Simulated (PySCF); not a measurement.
PySCF input (M06-2X/def2-TZVPD):

```python
from pyscf import gto, scf, dft

mol = gto.M(
    atom='''
    O     0.00640950    0.00082813    1.39432741
    C     0.00085310    0.00011022    0.18558322
    C    -0.00523531    1.28535289   -0.61238490
    C    -0.00038784   -1.28607943   -0.61087992
    H     0.00270891    2.14131370    0.05812234
    H    -0.00216275   -2.14124313    0.06068828
    H    -0.88988472    1.32626971   -1.25304413
    H     0.86529604    1.32407970   -1.27214134
    H     0.87833452   -1.32776204   -1.25959603
    H    -0.87694764   -1.32558514   -1.26255881
    ''',
    basis='def2-tzvpd',
    charge=0,
    spin=0,
    verbose=4,
)

mf = dft.RKS(mol, xc='m062x').density_fit(auxbasis='def2-universal-jkfit')
mf.grids.level = 4
mf.conv_tol = 1e-9
mf.max_cycle = 100
mf.max_memory = 1500
mf.kernel()
if not mf.converged:
    mf = mf.newton()
    mf.kernel(mf.make_rdm1())
mf.analyze()
```

Output:

```
PySCF version 2.14.0

[INPUT] verbose = 4
[INPUT] num. atoms = 10
[INPUT] num. electrons = 32
[INPUT] charge = 0
[INPUT] spin (= nelec alpha-beta = 2S) = 0
[INPUT] symmetry False subgroup None
[INPUT] Mole.unit = angstrom
[INPUT] Symbol           X                Y                Z      unit          X                Y                Z       unit  Magmom
[INPUT]  1 O      0.006409500000   0.000828130000   1.394327410000 AA    0.012112199595   0.001564938896   2.634896932874 Bohr   0.0
[INPUT]  2 C      0.000853100000   0.000110220000   0.185583220000 AA    0.001612125357   0.000208285613   0.350701459115 Bohr   0.0
[INPUT]  3 C     -0.005235310000   1.285352890000  -0.612384900000 AA   -0.009893302077   2.428964935518  -1.157239743819 Bohr   0.0
[INPUT]  4 C     -0.000387840000  -1.286079430000  -0.610879920000 AA   -0.000732911380  -2.430337897137  -1.154395743796 Bohr   0.0
[INPUT]  5 H      0.002708910000   2.141313700000   0.058122340000 AA    0.005119097996   4.046496439779   0.109835304319 Bohr   0.0
[INPUT]  6 H     -0.002162750000  -2.141243130000   0.060688280000 AA   -0.004087005176  -4.046363081806   0.114684228171 Bohr   0.0
[INPUT]  7 H     -0.889884720000   1.326269710000  -1.253044130000 AA   -1.681638403235   2.506286519206  -2.367910227694 Bohr   0.0
[INPUT]  8 H      0.865296040000   1.324079700000  -1.272141340000 AA    1.635172532271   2.502148000096  -2.403998724337 Bohr   0.0
[INPUT]  9 H      0.878334520000  -1.327762040000  -1.259596030000 AA    1.659811688551  -2.509106614194  -2.380291524289 Bohr   0.0
[INPUT] 10 H     -0.876947640000  -1.325585140000  -1.262558810000 AA   -1.657190865184  -2.504992869393  -2.385890367057 Bohr   0.0

nuclear repulsion = 119.585712063628
number of shells = 83
number of NR pGTOs = 277
number of NR cGTOs = 205
basis = def2-tzvpd
ecp = {}

******** <class 'pyscf.df.df_jk.DFRKS'> ********
method = DFRKS
initial guess = minao
damping factor = 0
level_shift factor = 0
DIIS = <class 'pyscf.scf.diis.CDIIS'>
diis_start_cycle = 1
diis_space = 8
diis_damp = 0
SCF conv_tol = 1e-09
SCF conv_tol_grad = None
SCF max_cycles = 100
direct_scf = False
XC library pyscf.dft.libxc version 7.1.2
    S. Lehtola, C. Steigemann, M. J. T. Oliveira, and M. A. L. Marques,  SoftwareX 7, 1–5 (2018)
XC functionals = m062x
    Y. Zhao and D. G. Truhlar,  Theor. Chem. Acc. 120, 215 (2008)
    Y. Zhao and D. G. Truhlar,  Theor. Chem. Acc. 120, 215 (2008)
radial grids:
    Treutler-Ahlrichs [JCP 102, 346 (1995); DOI:10.1063/1.469408] (M4) radial grids

becke partition: Becke, JCP 88, 2547 (1988); DOI:10.1063/1.454033
pruning grids: <function nwchem_prune>
grids dens level: 4
symmetrized grids: False
atomic radii adjust function: <function treutler_atomic_radii_adjust>
small_rho_cutoff = 0
Set gradient conv threshold to 3.16228e-05
Initial guess from minao.
tot grids = 208336
******** <class 'pyscf.df.df.DF'> ********
auxbasis = def2-universal-jkfit
[...]
cycle= 10 E= -193.140022257268  delta_E= -1.6e-10  |g|= 2.56e-06  |ddm|= 7.29e-05
  HOMO = -0.326198128163234  LUMO = 0.0104089974637473  gap/eV = 9.15955
Extra cycle  E= -193.140022257271  delta_E= -2.84e-12  |g|= 9.97e-07  |ddm|= 1.35e-05
converged SCF energy = -193.140022257271
**** SCF Summaries ****
Total Energy =                        -193.140022257271085
Nuclear Repulsion Energy =             119.585712063628307
One-electron Energy =                 -497.631170518046133
Two-electron Energy =                  184.905436197146742
Two-electron Coulomb Energy =          211.915604863514403
DFT Exchange-Correlation Energy =      -27.010168666367676
HOMO-LUMO gap [eV] =                     9.159546432518436
**** MO energy ****
MO #1   energy= -19.6185584243186  occ= 2
MO #2   energy= -10.632657173356   occ= 2
MO #3   energy= -10.5421246887811  occ= 2
MO #4   energy= -10.542109884355   occ= 2
MO #5   energy= -1.16953835658242  occ= 2
MO #6   energy= -0.870994368246041 occ= 2
MO #7   energy= -0.807523053392895 occ= 2
MO #8   energy= -0.618552940445895 occ= 2
MO #9   energy= -0.541047228239499 occ= 2
MO #10  energy= -0.536100732218969 occ= 2
MO #11  energy= -0.531942026406433 occ= 2
MO #12  energy= -0.4706314301444   occ= 2
MO #13  energy= -0.46874096866158  occ= 2
MO #14  energy= -0.447941299537135 occ= 2
MO #15  energy= -0.422304974245289 occ= 2
MO #16  energy= -0.326198128163234 occ= 2
MO #17  energy= 0.0104089974637473 occ= 0
MO #18  energy= 0.0213832923221497 occ= 0
MO #19  energy= 0.0401915284922919 occ= 0
MO #20  energy= 0.0497156414535262 occ= 0
MO #21  energy= 0.0683239744269725 occ= 0
MO #22  energy= 0.0770230934234575 occ= 0
MO #23  energy= 0.0864234735917171 occ= 0
MO #24  energy= 0.0942247993489905 occ= 0
MO #25  energy= 0.100381939945819  occ= 0
MO #26  energy= 0.119411943370868  occ= 0
MO #27  energy= 0.120178212374427  occ= 0
MO #28  energy= 0.138452437300633  occ= 0
MO #29  energy= 0.153719167990076  occ= 0
MO #30  energy= 0.171562174106465  occ= 0
MO #31  energy= 0.172098222435623  occ= 0
MO #32  energy= 0.177286212297886  occ= 0
MO #33  energy= 0.208261879256136  occ= 0
MO #34  energy= 0.208968681503349  occ= 0
MO #35  energy= 0.221755764931262  occ= 0
MO #36  energy= 0.231209731707836  occ= 0
MO #37  energy= 0.253472603025316  occ= 0
MO #38  energy= 0.26335272312911   occ= 0
MO #39  energy= 0.270103349563398  occ= 0
MO #40  energy= 0.280113226900404  occ= 0
MO #41  energy= 0.281027007372197  occ= 0
MO #42  energy= 0.28942217751278   occ= 0
MO #43  energy= 0.296489463824566  occ= 0
MO #44  energy= 0.303492557469766  occ= 0
MO #45  energy= 0.303909595870195  occ= 0
MO #46  energy= 0.31071257248536   occ= 0
MO #47  energy= 0.312671953684718  occ= 0
MO #48  energy= 0.323256501215585  occ= 0
MO #49  energy= 0.34433173321116   occ= 0
MO #50  energy= 0.347068576757038  occ= 0
MO #51  energy= 0.35092223295245   occ= 0
MO #52  energy= 0.367037880218831  occ= 0
MO #53  energy= 0.373395973405458  occ= 0
MO #54  energy= 0.388311565114631  occ= 0
MO #55  energy= 0.406339065592119  occ= 0
MO #56  energy= 0.407167652429197  occ= 0
MO #57  energy= 0.415873112698629  occ= 0
MO #58  energy= 0.418127483623723  occ= 0
MO #59  energy= 0.430007205609992  occ= 0
MO #60  energy= 0.434355449394082  occ= 0
MO #61  energy= 0.444231018423155  occ= 0
MO #62  energy= 0.449881474718484  occ= 0
MO #63  energy= 0.466668651526356  occ= 0
MO #64  energy= 0.504426644251871  occ= 0
MO #65  energy= 0.521503107298044  occ= 0
MO #66  energy= 0.53112128708611   occ= 0
MO #67  energy= 0.541456874038462  occ= 0
MO #68  energy= 0.550434491930592  occ= 0
MO #69  energy= 0.560655565416683  occ= 0
MO #70  energy= 0.581936848130755  occ= 0
MO #71  energy= 0.591867946132496  occ= 0
MO #72  energy= 0.594936561281582  occ= 0
MO #73  energy= 0.61709774444493   occ= 0
MO #74  energy= 0.641374995272035  occ= 0
MO #75  energy= 0.657051283210699  occ= 0
MO #76  energy= 0.65891784972481   occ= 0
MO #77  energy= 0.666883343176182  occ= 0
MO #78  energy= 0.686417543756843  occ= 0
MO #79  energy= 0.69463417825985   occ= 0
MO #80  energy= 0.708961284111055  occ= 0
MO #81  energy= 0.725995050837478  occ= 0
MO #82  energy= 0.736389786063444  occ= 0
MO #83  energy= 0.751340249329021  occ= 0
MO #84  energy= 0.754196993665054  occ= 0
MO #85  energy= 0.762995224370628  occ= 0
MO #86  energy= 0.770813139449679  occ= 0
MO #87  energy= 0.796846228432866  occ= 0
MO #88  energy= 0.822218220437765  occ= 0
MO #89  energy= 0.865848055392863  occ= 0
MO #90  energy= 0.894620946100627  occ= 0
MO #91  energy= 0.908270733751087  occ= 0
MO #92  energy= 0.931630682926865  occ= 0
MO #93  energy= 0.958689150094084  occ= 0
MO #94  energy= 1.0202193048031    occ= 0
MO #95  energy= 1.08299117862171   occ= 0
MO #96  energy= 1.12197164078304   occ= 0
MO #97  energy= 1.12732977019105   occ= 0
MO #98  energy= 1.13291271539184   occ= 0
MO #99  energy= 1.13948142471719   occ= 0
MO #100 energy= 1.2266740459836    occ= 0
MO #101 energy= 1.23953899172523   occ= 0
MO #102 energy= 1.2632670841406    occ= 0
MO #103 energy= 1.31322656897281   occ= 0
MO #104 energy= 1.31825411638757   occ= 0
MO #105 energy= 1.32132617920115   occ= 0
MO #106 energy= 1.40735036087331   occ= 0
MO #107 energy= 1.45454585349973   occ= 0
```
